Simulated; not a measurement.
## Data sheet: MgS (DFT)

MgS:
```cif
data_Mg4S4
_chemical_formula_sum 'Mg4 S4'
_space_group_name_H-M_alt 'Fm-3m'
_space_group_IT_number 225
_space_group_name_Hall '-F 4 2 3'
_cell_length_a 5.19412
_cell_length_b 5.19412
_cell_length_c 5.19412
_cell_angle_alpha 90.000
_cell_angle_beta 90.000
_cell_angle_gamma 90.000
loop_
_atom_site_label
_atom_site_type_symbol
_atom_site_symmetry_multiplicity
_atom_site_Wyckoff_symbol
_atom_site_fract_x
_atom_site_fract_y
_atom_site_fract_z
_atom_site_occupancy
Mg1 Mg 4 a 0.00000 0.00000 0.00000 1
S1 S 4 b 0.50000 0.50000 0.50000 1
```
(The calculation used a cell of 2 atoms; values per cell refer to that cell.)

Space group Fm-3m (No. 225), rock salt; conventional cell a = b = c = 5.1941 Å, α = β = γ = 90.00°.

Method: the unnamed program at the HSE06 level (PAW). Structure relaxed to zero pressure with the same functional. Other levels are named where they apply.

### Cell and energy

| Quantity | Result |
|---|---|
| Volume per atom | 17.52 Å³ |
| Density | 2.67 g/cm³ |

### Electronic structure

| Item | Result |
|---|---|
| Band gap | 3.82 eV (indirect) |
| Valence-band maximum | at Γ |
| Conduction-band minimum | at X (3 equivalent valleys) |
| Smallest direct gap on the standard path | 4.87 eV |

### Mechanics

| Item | Value |
|---|---|
| Bulk modulus (Birch–Murnaghan fit) | 80.0 GPa |
| Pressure derivative B′ | 4.0 |

### Charges

| Quantity | Value |
|---|---|
| Bader charges | Mg +1.70, S -1.70 e |

Measured values beside these (the calculation is for a static lattice, so differences also hold thermal and zero-point effects unless the basis says static lattice):

```tsv
quantity	measured	HSE06	basis and source
a (Å)	5.188	5.194	static lattice; 0 K; corrected for zero-point motion; as given in Tamar Goldzak, Xiao Wang, Hong-Zhou Ye et al., The Journal of Chemical Physics (2022), arXiv:2208.04865
B₀ (GPa)	81.0	80.0	static lattice; 0 K; corrected for zero-point motion; as given in Tamar Goldzak, Xiao Wang, Hong-Zhou Ye et al., The Journal of Chemical Physics (2022), arXiv:2208.04865
```

The cell was relaxed with HSE06 under the symmetry of its start. The hybrid was solved on a coarse mesh, the path and, where they were found, the r²SCAN edge points; its band edges are the extreme levels among these.

Potentials: the earlier of the program's two PAW sets. The files were generated under PBE; for other functionals the program regenerates the frozen cores, and for LDA and PBEsol the local potential too.
